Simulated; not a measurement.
**BPH₂+ (quartet): correlated methods under varied settings**

What do other methods and options give for BPH₂+ (quartet) at this geometry, and how long do they take?

Method: the settings change from run to run; program: unnamed code, Gaussian basis.

28 further runs of the same task are left out: 3 for a known fault of the program, 13 that didn't finish, 12 set aside as unsound or not needed.

### Step 1. The geometry

The geometry is a PBE0/def2-TZVP stationary point (not a proven minimum) of the parent state, kept for this charge and spin.

4 atoms, charge 1, spin multiplicity 4.

Atoms are counted from 1 here; the program's logs count them from 0.

Bond lengths: B1–P2 1.888 Å, B1–H3 1.197 Å, B1–H4 1.197 Å. Angles: P2–B1–H3 120.5°, P2–B1–H4 120.5°, H3–B1–H4 119.0°.

### Step 2. HF/6-31++G**

in.yaml reads:

```yaml
crystal:
  periodic: [false, false, false]
  atoms:
    - {symbol: B, position_ang: [0.000000, 0.000000, 1.306995]}
    - {symbol: P, position_ang: [0.000000, 0.000000, -0.580784]}
    - {symbol: H, position_ang: [0.000000, 1.031797, 1.914372]}
    - {symbol: H, position_ang: [0.000000, -1.031797, 1.914372]}
basis:
  gaussian: {orbitals: "6-31++G**"}
total_charge: 1
magnetization: {spin_polarized: false, initial_magnetization: 3}
hamiltonian: {xc: hf}
scf: {lower_state_search: off}
output: {orbitals: {seedname: orbitals}}
```

Launch:

```console
$ dft run in.yaml --threads 1 --pin off --events-out ev --progress --plain --max-ram 2393MiB
```

Output:

```text
Functional definition: HF
  name "HF"
  cite "Fock, Z. Phys. 61, 126 (1930) doi:10.1007/BF01340294"
  parent pbe
  exchange = exact_x
  correlation = 0
these checks for a lower state are left out or cut short: stability, starts, cluster_reference, orbital_swaps, neighbouring_geometries, increment
477 factors; integrals over basis functions are off by at most 9.9e-4 eV
mean field evaluation 1: about -9961.9433 eV, gradient 1.5e1 eV
mean field evaluation 2: about -9961.9836 eV, gradient 1.5e1 eV
mean field evaluation 4: about -9963.9094 eV, gradient 2.3e0 eV
mean field evaluation 8: about -9964.0506 eV, gradient 6.3e-1 eV
mean field evaluation 16: about -9964.0698 eV, gradient 1.8e-6 eV
mean field -9964.06977861 eV, -366.1728104750 hartree, gradient 1.8e-6 eV, S^2 3.750000; 0 other end points of the search recorded, 0 dependent functions left out
reference -9964.06977861 eV, -366.1728104750 hartree; 12, 9 occupied and 42, 45 virtual orbitals, 477 factors
Total energy: -9964.06977861 eV, -366.1728104750 hartree
Checks for a lower state left out: stability, starts, cluster_reference, orbital_swaps, neighbouring_geometries, increment
```

It took 1.4 s on 1 thread of Intel Xeon at 2.50GHz, shared host.

### Step 3. HF/cc-pVDZ

in.yaml, as its differences from that of step 2:

```diff
@@ -8,3 +8,3 @@
 basis:
-  gaussian: {orbitals: "6-31++G**"}
+  gaussian: {orbitals: cc-pVDZ, point_charges: [{charge: -0.50, position_ang: [2.623, -0.268, -0.300]}]}
 total_charge: 1
@@ -12,3 +12,2 @@
 hamiltonian: {xc: hf}
-scf: {lower_state_search: off}
-output: {orbitals: {seedname: orbitals}}
+output: {forces: true, orbitals: {seedname: orbitals}}
```

The command is unchanged.

Output (excerpt; [...] marks lines left out):

```text
Functional definition: HF
  name "HF"
  cite "Fock, Z. Phys. 61, 126 (1930) doi:10.1007/BF01340294"
  parent pbe
[...]
409 factors; integrals over basis functions are off by at most 8.1e-4 eV
[...]
mean field -9967.16046820 eV, -366.2863912225 hartree, gradient 6.5e-5 eV, S^2 3.750000; 0 other end points of the search recorded, 0 dependent functions left out
[...]
reference -9967.16046820 eV, -366.2863912225 hartree; 12, 9 occupied and 30, 33 virtual orbitals, 409 factors
Total energy: -9967.16046820 eV, -366.2863912225 hartree
Atom 0 at     0.000000     0.000000     1.306995 Å, force     0.365981    -0.031873     3.479900 eV/Å
Atom 1 at     0.000000     0.000000    -0.580784 Å, force     0.723126    -0.085460    -1.904006 eV/Å
Atom 2 at     0.000000     1.031797     1.914372 Å, force    -0.038997     0.092549    -0.816058 eV/Å
Atom 3 at     0.000000    -1.031797     1.914372 Å, force    -0.059364    -0.084455    -0.823609 eV/Å
Dipole moment:     0.140891    -0.015212    -0.086791 e Å
```

Run time: 1.7 s. Hardware: 1 thread of Intel Xeon at 2.50GHz, shared host.

### Step 4. CCSD(T) on ROHF/STO-3G

in.yaml, as its differences from that of step 3:

```diff
@@ -8,6 +8,5 @@
 basis:
-  gaussian: {orbitals: cc-pVDZ, point_charges: [{charge: -0.50, position_ang: [2.623, -0.268, -0.300]}]}
+  gaussian: {orbitals: STO-3G}
 total_charge: 1
 magnetization: {spin_polarized: false, initial_magnetization: 3}
-hamiltonian: {xc: hf}
-output: {forces: true, orbitals: {seedname: orbitals}}
+correlation: {method: ccsd_t, electrons: outside_noble_gas, diis_vectors: 2}
```

Launched as before.

Output (excerpt; [...] marks lines left out):

```text
Functional definition: HF
  name "HF"
  cite "Fock, Z. Phys. 61, 126 (1930) doi:10.1007/BF01340294"
  parent pbe
[...]
184 factors; integrals over basis functions are off by at most 3.8e-5 eV
[...]
mean field -9854.55856827 eV, -362.1483477243 hartree, gradient 6.0e-7 eV, S^2 3.750000; 0 other end points of the search recorded, 0 dependent functions left out
6 core orbitals not correlated: weight in the atoms' cores, before any rotation towards them, 1.000 or more for the frozen orbitals, at most 0.000 for the correlated occupied ones
reference -9854.55856827 eV, -362.1483477243 hartree; 6, 3 occupied and 4, 7 virtual orbitals, 184 factors
second order -1.12286183 eV of doubles, -0.00219794 eV of singles
cycle   1  -1.44046311 eV  change   -3.2e-1 eV  update   5.1e-2
[...]
cycle  12  -1.64442254 eV  change   -4.3e-6 eV  update   2.4e-6
perturbative correction -0.02238301 eV, -0.0008225606 hartree
Total energy: -9856.22537383 eV, -362.2096016987 hartree
```

Wall time 1.2 s (1 thread of Intel Xeon at 2.50GHz, shared host).

From the report: correlation -1.6668 eV; T1 0.017; largest double amplitude 0.06.

### Step 5. MP2 on ROHF/cc-pVDZ

in.yaml, as its differences from that of step 4:

```diff
@@ -8,5 +8,7 @@
 basis:
-  gaussian: {orbitals: STO-3G}
+  gaussian: {orbitals: cc-pVDZ, fitting: {mean_field: def2-universal-jkfit}}
 total_charge: 1
 magnetization: {spin_polarized: false, initial_magnetization: 3}
-correlation: {method: ccsd_t, electrons: outside_noble_gas, diis_vectors: 2}
+correlation: {method: mp2, electrons: outside_noble_gas}
+accuracy: high
+scf: {lower_state_search: off}
```

The command is unchanged.

Output (excerpt; [...] marks lines left out):

```text
Functional definition: HF
  name "HF"
  cite "Fock, Z. Phys. 61, 126 (1930) doi:10.1007/BF01340294"
  parent pbe
[...]
239 factors; integrals over basis functions are off by at most 2.6e-1 eV
[...]
mean field -9964.51996775 eV, -366.1893546207 hartree, gradient 1.9e-8 eV, S^2 3.750000; 0 other end points of the search recorded, 0 dependent functions left out
6 core orbitals not correlated: weight in the atoms' cores, before any rotation towards them, 1.000 or more for the frozen orbitals, at most 0.000 for the correlated occupied ones
reference -9964.51996775 eV, -366.1893546207 hartree; 6, 3 occupied and 30, 33 virtual orbitals, 239 factors
second order -3.68801000 eV of doubles, -0.02078962 eV of singles
Total energy: -9968.22876737 eV, -366.3256504926 hartree
Checks for a lower state left out: stability, starts, cluster_reference, orbital_swaps, neighbouring_geometries, increment
```

Wall time 0.64 s (1 thread of Intel Xeon at 2.50GHz, shared host).

### Step 6. MP2 on ROHF/cc-pVDZ

in.yaml, as its differences from that of step 5:

```diff
@@ -8,3 +8,3 @@
 basis:
-  gaussian: {orbitals: cc-pVDZ, fitting: {mean_field: def2-universal-jkfit}}
+  gaussian: {orbitals: cc-pVDZ}
 total_charge: 1
@@ -12,3 +12,2 @@
 correlation: {method: mp2, electrons: outside_noble_gas}
-accuracy: high
-scf: {lower_state_search: off}
+output: {forces: true}
```

The command is unchanged.

Output (excerpt; [...] marks lines left out):

```text
Functional definition: HF
  name "HF"
  cite "Fock, Z. Phys. 61, 126 (1930) doi:10.1007/BF01340294"
  parent pbe
[...]
409 factors; integrals over basis functions are off by at most 8.1e-4 eV
[...]
mean field -9964.52018835 eV, -366.1893627275 hartree, gradient 1.7e-6 eV, S^2 3.750000; 0 other end points of the search recorded, 0 dependent functions left out
6 core orbitals not correlated: weight in the atoms' cores, before any rotation towards them, 1.000 or more for the frozen orbitals, at most 0.000 for the correlated occupied ones
reference -9964.52018835 eV, -366.1893627275 hartree; 6, 3 occupied and 30, 33 virtual orbitals, 409 factors
second order -3.69202781 eV of doubles, -0.02079288 eV of singles
[...]
Total energy: -9968.23300904 eV, -366.3258063711 hartree
Atom 0 at     0.000000     0.000000     1.306995 Å, force    -0.000000     0.000000     3.540180 eV/Å
Atom 1 at     0.000000     0.000000    -0.580784 Å, force     0.000000     0.000000    -2.053100 eV/Å
Atom 2 at     0.000000     1.031797     1.914372 Å, force     0.000000     0.462338    -0.743540 eV/Å
Atom 3 at     0.000000    -1.031797     1.914372 Å, force    -0.000000    -0.462338    -0.743540 eV/Å
Dipole moment:    -0.000000     0.000000     0.032505 e Å
```

It took 3 s on 1 thread of Intel Xeon at 2.50GHz, shared host.

### Step 7. MP2 on UHF/cc-pVDZ

in.yaml, as its differences from that of step 6:

```diff
@@ -10,4 +10,4 @@
 total_charge: 1
-magnetization: {spin_polarized: false, initial_magnetization: 3}
-correlation: {method: mp2, electrons: outside_noble_gas}
-output: {forces: true}
+magnetization: {spin_polarized: true, initial_magnetization: 3}
+hamiltonian: {pseudopotentials: {relativity: none}}
+correlation: {method: mp2, electrons: all}
```

Same command.

Output:

```text
Functional definition: HF
  name "HF"
  cite "Fock, Z. Phys. 61, 126 (1930) doi:10.1007/BF01340294"
  parent pbe
  exchange = exact_x
  correlation = 0
409 factors; integrals over basis functions are off by at most 8.1e-4 eV
mean field evaluation 1: about -9963.0645 eV, gradient 1.0e1 eV
mean field evaluation 2: about -9963.1213 eV, gradient 1.0e1 eV
mean field evaluation 4: about -9964.4266 eV, gradient 1.7e0 eV
mean field evaluation 8: about -9964.5500 eV, gradient 2.1e-1 eV
mean field evaluation 16: about -9964.5522 eV, gradient 2.7e-6 eV
mean field -9964.55220454 eV, -366.1905393006 hartree, gradient 2.7e-6 eV, S^2 3.752853; 0 other end points of the search recorded, 0 dependent functions left out
reference -9964.55220454 eV, -366.1905393006 hartree; 12, 9 occupied and 30, 33 virtual orbitals, 409 factors
second order -3.90459461 eV of doubles, -0.00000000 eV of singles
Total energy: -9968.45679914 eV, -366.3340305058 hartree
```

Wall time 1.4 s (1 thread of Intel Xeon at 2.50GHz, shared host).

From the report: ⟨S²⟩ of the determinant 3.753 (pure quartet: 3.75).

### Step 8. CCSD/6-31G

in.yaml reads:

```yaml
crystal:
  periodic: [false, false, false]
  atoms:
    - {symbol: B, position_ang: [0.000000, 0.000000, 1.306995]}
    - {symbol: P, position_ang: [0.000000, 0.000000, -0.580784]}
    - {symbol: H, position_ang: [0.000000, 1.031797, 1.914372]}
    - {symbol: H, position_ang: [0.000000, -1.031797, 1.914372]}
basis:
  gaussian: {orbitals: 6-31G}
total_charge: 1
magnetization: {spin_polarized: false, initial_magnetization: 3}
hamiltonian: {xc: {name: B3LYP}}
correlation: {method: ccsd, electrons: outside_noble_gas}
```

The command is unchanged.

Output (excerpt; [...] marks lines left out):

```text
Functional definition: B3LYP
  name "B3LYP"
  cite "Stephens, Devlin, Chabalowski & Frisch, J. Phys. Chem. 98, 11623 (1994) doi:10.1021/j100096a001"
  cite "Becke, Phys. Rev. A 38, 3098 (1988) doi:10.1103/PhysRevA.38.3098"
  cite "Lee, Yang & Parr, Phys. Rev. B 37, 785 (1988) doi:10.1103/PhysRevB.37.785"
  cite "Vosko, Wilk & Nusair, Can. J. Phys. 58, 1200 (1980) doi:10.1139/p80-159"
[...]
330 factors; integrals over basis functions are off by at most 2.6e-4 eV
[...]
mean field -9984.20081226 eV, -366.9126123163 hartree, gradient 5.0e-6 eV, S^2 3.750000; 1 other end points of the search recorded, 0 dependent functions left out
[...]
6 core orbitals not correlated: weight in the atoms' cores, before any rotation towards them, 1.000 or more for the frozen orbitals, at most 0.000 for the correlated occupied ones
reference -9962.94633154 eV, -366.1315245563 hartree; 6, 3 occupied and 14, 17 virtual orbitals, 330 factors
second order -2.01550087 eV of doubles, -0.21734890 eV of singles
cycle   1  -2.55681648 eV  change   -3.2e-1 eV  update   5.6e-2
[...]
cycle  10  -2.74030344 eV  change   -4.9e-6 eV  update   4.4e-6
Total energy: -9965.68663498 eV, -366.2322288504 hartree
```

Wall time 4.4 s (1 thread of Intel Xeon at 2.50GHz, shared host).

From the report: correlation -2.7403 eV; T1 0.033; largest double amplitude 0.06. The orbitals are Kohn-Sham ones, so correlation energy and T1 don't compare with those on Hartree-Fock orbitals.

### Step 9. MP2 on UHF/cc-pVDZ

in.yaml, as its differences from that of step 8:

```diff
@@ -8,6 +8,5 @@
 basis:
-  gaussian: {orbitals: 6-31G}
+  gaussian: {orbitals: cc-pVDZ}
 total_charge: 1
-magnetization: {spin_polarized: false, initial_magnetization: 3}
-hamiltonian: {xc: {name: B3LYP}}
-correlation: {method: ccsd, electrons: outside_noble_gas}
+magnetization: {spin_polarized: true, initial_magnetization: 3}
+correlation: {method: mp2, electrons: valence}
```

Launched as before.

Output:

```text
Functional definition: HF
  name "HF"
  cite "Fock, Z. Phys. 61, 126 (1930) doi:10.1007/BF01340294"
  parent pbe
  exchange = exact_x
  correlation = 0
409 factors; integrals over basis functions are off by at most 8.1e-4 eV
mean field evaluation 1: about -9963.0645 eV, gradient 1.0e1 eV
mean field evaluation 2: about -9963.1213 eV, gradient 1.0e1 eV
mean field evaluation 4: about -9964.4266 eV, gradient 1.7e0 eV
mean field evaluation 8: about -9964.5500 eV, gradient 2.1e-1 eV
mean field evaluation 16: about -9964.5522 eV, gradient 2.7e-6 eV
mean field -9964.55220454 eV, -366.1905393006 hartree, gradient 2.7e-6 eV, S^2 3.752853; 0 other end points of the search recorded, 0 dependent functions left out
6 core orbitals not correlated: weight in the atoms' cores, before any rotation towards them, 1.000 or more for the frozen orbitals, at most 0.000 for the correlated occupied ones
reference -9964.55220454 eV, -366.1905393006 hartree; 6, 3 occupied and 30, 33 virtual orbitals, 409 factors
second order -3.68185197 eV of doubles, -0.00000000 eV of singles
Total energy: -9968.23405651 eV, -366.3258448649 hartree
```

It took 1.4 s on 1 thread of Intel Xeon at 2.50GHz, shared host.

From the report: ⟨S²⟩ of the determinant 3.753 (pure quartet: 3.75).

### Step 10. CCSD(T) on UHF/6-31G

in.yaml, as its differences from that of step 9:

```diff
@@ -8,5 +8,5 @@
 basis:
-  gaussian: {orbitals: cc-pVDZ}
+  gaussian: {orbitals: 6-31G}
 total_charge: 1
 magnetization: {spin_polarized: true, initial_magnetization: 3}
-correlation: {method: mp2, electrons: valence}
+correlation: {method: ccsd_t, electrons: valence}
```

Launched as before.

Output (excerpt; [...] marks lines left out):

```text
Functional definition: HF
  name "HF"
  cite "Fock, Z. Phys. 61, 126 (1930) doi:10.1007/BF01340294"
  parent pbe
[...]
330 factors; integrals over basis functions are off by at most 2.6e-4 eV
[...]
mean field -9963.40080936 eV, -366.1482263083 hartree, gradient 1.2e-6 eV, S^2 3.752293; 1 other end points of the search recorded, 0 dependent functions left out
determinant -9963.40080936 eV, -366.1482263083 hartree, with singles and doubles -9965.75433459 eV, -366.2347167654 hartree
determinant -9960.07855031 eV, -366.0261355403 hartree, with singles and doubles -9962.71396861 eV, -366.1229853763 hartree
6 core orbitals not correlated: weight in the atoms' cores, before any rotation towards them, 1.000 or more for the frozen orbitals, at most 0.000 for the correlated occupied ones
reference -9963.40080936 eV, -366.1482263083 hartree; 6, 3 occupied and 14, 17 virtual orbitals, 330 factors
second order -1.76178646 eV of doubles, -0.00000000 eV of singles
cycle   1  -2.35339251 eV  change    1.3e-4 eV  update   3.9e-4
[...]
cycle   7  -2.35345768 eV  change   -1.4e-6 eV  update   1.6e-6
perturbative correction -0.05097313 eV, -0.0018732280 hartree
Total energy: -9965.80524017 eV, -366.2365875107 hartree
```

It took 3 s on 1 thread of Intel Xeon at 2.50GHz, shared host.

From the report: ⟨S²⟩ of the determinant 3.752 (pure quartet: 3.75); correlation -2.4044 eV; T1 0.021; largest double amplitude 0.06.

### Step 11. All runs side by side

Where basis and cores are those of an earlier UCCSDT(Q)/cc-pVDZ run (-9969.3500 eV), and the state is the same kind, the miss against it is given.

```
                             level         correlated  functions  energy (eV)  from UCCSDT(Q) (meV)    time
                      HF/6-31++G**                            54   -9964.0698                         1.4 s
HF/cc-pVDZ (beside a point charge)                            42   -9967.1605                         1.7 s
            CCSD(T) on ROHF/STO-3G  outside noble gas         16   -9856.2254                         1.2 s
               MP2 on ROHF/cc-pVDZ  outside noble gas         42   -9968.2288                1121.3  0.64 s
               MP2 on ROHF/cc-pVDZ  outside noble gas         42   -9968.2330                1117.0     3 s
                MP2 on UHF/cc-pVDZ                all         42   -9968.4568                         1.4 s
    CCSD/6-31G (on B3LYP orbitals)  outside noble gas         26   -9965.6866                         4.4 s
                MP2 on UHF/cc-pVDZ            valence         42   -9968.2341                1116.0   1.4 s
              CCSD(T) on UHF/6-31G            valence         26   -9965.8052                           3 s
```

### Step 12. Outcome

| quantity | value |
| --- | --- |
| runs | 9 |
| quickest | MP2 on ROHF/cc-pVDZ, 0.64 s |
| slowest | CCSD/6-31G (on B3LYP orbitals), 4.4 s |

Total energies in different bases, with other cores or another treatment of relativity can't be set against each other. Among the correlated runs with a miss given, it spans +1116 to +1121 meV.
